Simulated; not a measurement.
# C₂H₃NO₂: single points with varied inputs

Aim: run C₂H₃NO₂ under a spread of inputs, and see what each costs and gives.

Method: the settings change from run to run; program: unnamed code, Gaussian basis.

**1. The molecule**

An earlier PBE0-D4 in a triple-zeta def2 set relaxation fixed the geometry.

8 atoms, charge 0, spin multiplicity 1.

Atoms are counted from 1 here; the program's logs count them from 0.

Bond lengths: N1–C2 1.341 Å, N1–H6 1.006 Å, N1–H7 1.004 Å, C2–O3 1.211 Å, C2–C4 1.528 Å, C4–O5 1.198 Å, C4–H8 1.106 Å. Angles: C2–N1–H6 119.1°, C2–N1–H7 120.2°, H6–N1–H7 120.8°, N1–C2–O3 126.9°, N1–C2–C4 113.3°, O3–C2–C4 119.8°, C2–C4–O5 123.2°, C2–C4–H8 113.1°, O5–C4–H8 123.6°.

**2. MP2/aug-cc-pVTZ**

Options: a grid of angular degree 47, high accuracy.

Input file in.yaml:

```yaml
crystal:
  periodic: [false, false, false]
  atoms:
    - {symbol: N, position_ang: [-0.788282, -0.804724, 0.426652]}
    - {symbol: C, position_ang: [0.279377, -0.442166, -0.299924]}
    - {symbol: O, position_ang: [0.977930, -1.163938, -0.977229]}
    - {symbol: C, position_ang: [0.587091, 1.051799, -0.216799]}
    - {symbol: O, position_ang: [-0.062513, 1.820960, 0.433138]}
    - {symbol: H, position_ang: [-1.285694, -0.102662, 0.948449]}
    - {symbol: H, position_ang: [-1.083482, -1.764654, 0.446160]}
    - {symbol: H, position_ang: [1.467773, 1.348185, -0.816246]}
basis:
  gaussian: {orbitals: aug-cc-pVTZ, final_grid: {core_spheres: 20, valence_spheres: 16, degree: 47}}
hamiltonian: {xc: {name: HF}}
correlation: {method: mp2}
accuracy: high
```

Launch:

```console
> dft run in.yaml --threads 2 --pin off --events-out ev --progress --plain --max-ram 4352MiB
```

What it wrote:

```text
Functional definition: HF
  name "HF"
  cite "Fock, Z. Phys. 61, 126 (1930) doi:10.1007/BF01340294"
  parent pbe
  exchange = exact_x
  correlation = 0
4605 factors; integrals over basis functions are off by at most 2.9e-9 eV
mean field evaluation 1: about -7662.5571 eV, gradient 4.9e1 eV
mean field evaluation 2: about -7662.7309 eV, gradient 4.9e1 eV
mean field evaluation 4: about -7667.3096 eV, gradient 5.1e0 eV
mean field evaluation 8: about -7667.4057 eV, gradient 5.9e-1 eV
mean field evaluation 16: about -7667.4090 eV, gradient 3.0e-8 eV
mean field -7667.40897228 eV, -281.7720825748 hartree, gradient 6.9e-8 eV, S^2 0.000000; 0 other end points of the search recorded, 0 dependent functions left out
5 core orbitals not correlated: weight in the atoms' cores, before any rotation towards them, 1.000 or more for the frozen orbitals, at most 0.000 for the correlated occupied ones
reference -7667.40897228 eV, -281.7720825748 hartree; 14, 14 occupied and 280, 280 virtual orbitals, 4605 factors
second order -27.07695733 eV of doubles, -0.00000000 eV of singles
Total energy: -7694.48592961 eV, -282.7671424033 hartree
```

Run time: 45 s. Hardware: 2 threads of Arm Neoverse V1, shared host; peak memory 2.6 GiB.

**3. BLYP/cc-pVDZ**

Options: charge -1, multiplicity 2, D3(BJ) dispersion, the search for lower states set to off.

Edit in.yaml of step 2 so:

```diff
@@ -12,5 +12,7 @@
 basis:
-  gaussian: {orbitals: aug-cc-pVTZ, final_grid: {core_spheres: 20, valence_spheres: 16, degree: 47}}
-hamiltonian: {xc: {name: HF}}
-correlation: {method: mp2}
-accuracy: high
+  gaussian: {orbitals: cc-pVDZ}
+total_charge: -1
+magnetization: {spin_polarized: true, initial_magnetization: 1}
+hamiltonian: {xc: {name: BLYP}, dispersion: d3bj}
+scf: {lower_state_search: off}
+output: {forces: true}
```

The command is unchanged.

What it wrote, shortened:

```text
Functional definition: BLYP
  name "BLYP"
  cite "Becke, Phys. Rev. A 38, 3098 (1988) doi:10.1103/PhysRevA.38.3098"
  cite "Lee, Yang & Parr, Phys. Rev. B 37, 785 (1988) doi:10.1103/PhysRevB.37.785"
[...]
1002 factors; their error is unknown
[...]
mean field -7704.54320689 eV, -283.1367405261 hartree, gradient 9.4e-6 eV, S^2 0.751277; 0 other end points of the search recorded, 0 dependent functions left out
[...]
reference -7704.54345757 eV, -283.1367497385 hartree; 20, 19 occupied and 65, 66 virtual orbitals, 1002 factors
Total energy: -7704.83725864 eV, -283.1475467287 hartree
Atom 0 at    -0.788282    -0.804724     0.426652 Å, force    -1.887680    -1.132184     1.181966 eV/Å
Atom 1 at     0.279377    -0.442166    -0.299924 Å, force     1.280135     5.607770     0.218185 eV/Å
Atom 2 at     0.977930    -1.163938    -0.977229 Å, force     2.094624    -3.773497    -2.369357 eV/Å
Atom 3 at     0.587091     1.051799    -0.216799 Å, force     1.881064    -5.605281    -2.592930 eV/Å
Atom 4 at    -0.062513     1.820960     0.433138 Å, force    -3.814429     4.904218     3.898703 eV/Å
Atom 5 at    -1.285694    -0.102662     0.948449 Å, force    -0.184150     0.625417     0.269706 eV/Å
Atom 6 at    -1.083482    -1.764654     0.446160 Å, force    -0.217574    -0.645066     0.027315 eV/Å
Atom 7 at     1.467773     1.348185    -0.816246 Å, force     0.848010     0.018624    -0.633588 eV/Å
Dipole moment:    -0.499968    -0.398711     0.292026 e Å
Checks for a lower state left out: stability, starts, cluster_reference, orbital_swaps, neighbouring_geometries, increment
```

Run time: 1.4 s. Hardware: 2 threads of Arm Neoverse V1, shared host.

Largest force 7.335 eV/Å, ⟨S²⟩ 0.751.

**4. wPBEh/x2c-TZVPPall**

Set apart from the defaults: high accuracy.

Edit in.yaml of step 3 so:

```diff
@@ -12,7 +12,5 @@
 basis:
-  gaussian: {orbitals: cc-pVDZ}
-total_charge: -1
-magnetization: {spin_polarized: true, initial_magnetization: 1}
-hamiltonian: {xc: {name: BLYP}, dispersion: d3bj}
-scf: {lower_state_search: off}
+  gaussian: {orbitals: x2c-TZVPPall}
+hamiltonian: {xc: {name: wPBEh}}
+accuracy: high
 output: {forces: true}
```

The command is unchanged.

What it wrote, shortened:

```text
Functional definition: wPBEh
  name "wPBEh"
  cite "Heyd, Scuseria & Ernzerhof, J. Chem. Phys. 118, 8207 (2003) doi:10.1063/1.1564060"
  cite "Krukau, Vydrov, Izmaylov & Scuseria, J. Chem. Phys. 125, 224106 (2006) doi:10.1063/1.2404663"
  cite "Heyd & Scuseria, J. Chem. Phys. 120, 7274 (2004) doi:10.1063/1.1668634"
  cite "Ernzerhof & Perdew, J. Chem. Phys. 109, 3313 (1998) doi:10.1063/1.476928"
  cite "Perdew, Burke & Ernzerhof, Phys. Rev. Lett. 77, 3865 (1996) doi:10.1103/PhysRevLett.77.3865"
  parent pbe
[...]
3461 factors; integrals over basis functions are off by at most 6.7e-9 eV
90 factors; integrals over basis functions are off by at most 2.0e-9 eV
[...]
mean field -7706.68252814 eV, -283.2153591322 hartree, gradient 2.4e-8 eV, S^2 0.000000; 0 other end points of the search recorded, 0 dependent functions left out
[...]
reference -7706.68253127 eV, -283.2153592471 hartree; 19, 19 occupied and 178, 178 virtual orbitals, 3461 factors
Total energy: -7706.68253127 eV, -283.2153592471 hartree
Relativity: scalar
Atom 0 at    -0.788282    -0.804724     0.426652 Å, force    -0.020482    -0.013759     0.012320 eV/Å
Atom 1 at     0.279377    -0.442166    -0.299924 Å, force    -0.002244     0.011617     0.004285 eV/Å
Atom 2 at     0.977930    -1.163938    -0.977229 Å, force    -0.003144    -0.002346     0.001765 eV/Å
Atom 3 at     0.587091     1.051799    -0.216799 Å, force     0.018999     0.008783    -0.012359 eV/Å
Atom 4 at    -0.062513     1.820960     0.433138 Å, force     0.009933    -0.008076    -0.009003 eV/Å
Atom 5 at    -1.285694    -0.102662     0.948449 Å, force     0.018163    -0.035357    -0.021353 eV/Å
Atom 6 at    -1.083482    -1.764654     0.446160 Å, force     0.009406     0.047395     0.003171 eV/Å
Atom 7 at     1.467773     1.348185    -0.816246 Å, force    -0.030631    -0.008257     0.021174 eV/Å
Dipole moment:    -0.359173    -0.069726     0.255485 e Å
```

Wall time 23 s (2 threads of Arm Neoverse V1, shared host); peak memory 1 GiB.

Largest force 0.048 eV/Å, dipole 2.14 D.

**5. rPW86-PBE/6-31G**

Set apart from the defaults: multiplicity 3, restricted open-shell orbitals, atoms shaken by 0.08 Å, rVV10 dispersion.

Input file in.yaml:

```yaml
crystal:
  periodic: [false, false, false]
  atoms:
    - {symbol: N, position_ang: [-0.805182, -0.720295, 0.390004]}
    - {symbol: C, position_ang: [0.323976, -0.448051, -0.344450]}
    - {symbol: O, position_ang: [0.925628, -1.155934, -0.896985]}
    - {symbol: C, position_ang: [0.556427, 1.107760, -0.286616]}
    - {symbol: O, position_ang: [-0.068440, 1.734775, 0.549929]}
    - {symbol: H, position_ang: [-1.421857, -0.141808, 0.940007]}
    - {symbol: H, position_ang: [-1.127373, -1.838877, 0.604603]}
    - {symbol: H, position_ang: [1.440959, 1.431789, -0.902118]}
basis:
  gaussian: {orbitals: 6-31G}
magnetization: {spin_polarized: false, initial_magnetization: 2}
hamiltonian: {xc: {name: rPW86-PBE}, dispersion: rvv10}
output: {forces: true}
```

Launched as before.

What it wrote, shortened:

```text
Functional definition: rPW86-PBE+rVV10
  name "rPW86-PBE+rVV10"
  cite "Murray, Lee & Langreth, J. Chem. Theory Comput. 5, 2754 (2009) doi:10.1021/ct900365q"
  cite "Perdew, Burke & Ernzerhof, Phys. Rev. Lett. 77, 3865 (1996) doi:10.1103/PhysRevLett.77.3865"
  cite "Vydrov & Van Voorhis, J. Chem. Phys. 133, 244103 (2010) doi:10.1063/1.3521275"
  cite "Sabatini, Gorni & de Gironcoli, Phys. Rev. B 87, 041108(R) (2013) doi:10.1103/PhysRevB.87.041108"
  parent "pbe"
[...]
635 factors; integrals over basis functions are off by at most 2.3e-4 eV
[...]
mean field -7711.05349500 eV, -283.3759892016 hartree, gradient 8.7e-5 eV, S^2 2.000000; 3 other end points of the search recorded, 0 dependent functions left out
[...]
reference -7711.05355597 eV, -283.3759914422 hartree; 20, 18 occupied and 31, 33 virtual orbitals, 635 factors
Total energy: -7711.05355597 eV, -283.3759914422 hartree
Atom 0 at    -0.805182    -0.720295     0.390004 Å, force    -2.610761    -5.644595     1.760740 eV/Å
Atom 1 at     0.323976    -0.448051    -0.344450 Å, force   -11.335368    14.019099    10.450618 eV/Å
Atom 2 at     0.925628    -1.155934    -0.896985 Å, force    11.729525   -13.407366   -10.764514 eV/Å
Atom 3 at     0.556427     1.107760    -0.286616 Å, force     3.536150    -3.201783    -4.182266 eV/Å
Atom 4 at    -0.068440     1.734775     0.549929 Å, force    -2.723618     3.393376     3.660335 eV/Å
Atom 5 at    -1.421857    -0.141808     0.940007 Å, force     0.513595     1.196535    -0.246042 eV/Å
Atom 6 at    -1.127373    -1.838877     0.604603 Å, force     1.591648     3.747114    -1.219975 eV/Å
Atom 7 at     1.440959     1.431789    -0.902118 Å, force    -0.701172    -0.102381     0.541104 eV/Å
Dipole moment:    -0.242868    -0.230297     0.156468 e Å
```

It took 6.5 s on 2 threads of Arm Neoverse V1, shared host.

Largest force 20.838 eV/Å, dipole 1.77 D.

**6. SPW92/def2-mTZVPP**

Options: atoms shaken by 0.03 Å, density fitting with def2-universal-jkfit.

Input file in.yaml:

```yaml
crystal:
  periodic: [false, false, false]
  atoms:
    - {symbol: N, position_ang: [-0.798062, -0.772537, 0.446272]}
    - {symbol: C, position_ang: [0.246377, -0.433161, -0.295710]}
    - {symbol: O, position_ang: [0.982929, -1.168517, -1.007495]}
    - {symbol: C, position_ang: [0.570532, 1.134219, -0.206398]}
    - {symbol: O, position_ang: [-0.060009, 1.810633, 0.407578]}
    - {symbol: H, position_ang: [-1.255240, -0.116248, 0.984913]}
    - {symbol: H, position_ang: [-1.071530, -1.739886, 0.463398]}
    - {symbol: H, position_ang: [1.489912, 1.373464, -0.859652]}
basis:
  gaussian: {orbitals: def2-mTZVPP, fitting: {mean_field: def2-universal-jkfit}}
hamiltonian: {xc: {name: SPW92}}
output: {forces: true}
```

Launched as before.

What it wrote, shortened:

```text
Functional definition: SPW92
  name "SPW92"
  cite "Dirac, Proc. Camb. Phil. Soc. 26, 376 (1930) doi:10.1017/S0305004100016108"
  cite "Slater, Phys. Rev. 81, 385 (1951) doi:10.1103/PhysRev.81.385"
  cite "Perdew & Wang, Phys. Rev. B 45, 13244 (1992) doi:10.1103/PhysRevB.45.13244"
[...]
435 factors; integrals over basis functions are off by at most 8.8e-1 eV
[...]
mean field -7648.70372215 eV, -281.0846773113 hartree, gradient 5.1e-5 eV, S^2 0.000000; 0 other end points of the search recorded, 0 dependent functions left out
[...]
reference -7648.70374732 eV, -281.0846782365 hartree; 19, 19 occupied and 106, 106 virtual orbitals, 435 factors
Total energy: -7648.70374732 eV, -281.0846782365 hartree
Atom 0 at    -0.798062    -0.772537     0.446272 Å, force     1.369920    -1.937725    -1.620506 eV/Å
Atom 1 at     0.246377    -0.433161    -0.295710 Å, force     2.585011    -0.087661    -1.796681 eV/Å
Atom 2 at     0.982929    -1.168517    -1.007495 Å, force    -1.905285     1.524590     1.682974 eV/Å
Atom 3 at     0.570532     1.134219    -0.206398 Å, force     5.485039    -7.720088    -5.862330 eV/Å
Atom 4 at    -0.060009     1.810633     0.407578 Å, force    -5.477002     6.608351     5.541359 eV/Å
Atom 5 at    -1.255240    -0.116248     0.984913 Å, force    -1.344293     2.092168     1.560877 eV/Å
Atom 6 at    -1.071530    -1.739886     0.463398 Å, force    -0.267668    -0.578201     0.104491 eV/Å
Atom 7 at     1.489912     1.373464    -0.859652 Å, force    -0.445721     0.098566     0.389815 eV/Å
Dipole moment:    -0.427045     0.009766     0.350405 e Å
```

Wall time 0.85 s (2 threads of Arm Neoverse V1, shared host).

Largest force 11.138 eV/Å, dipole 2.65 D.

(Part 1 of 2 ends here.)
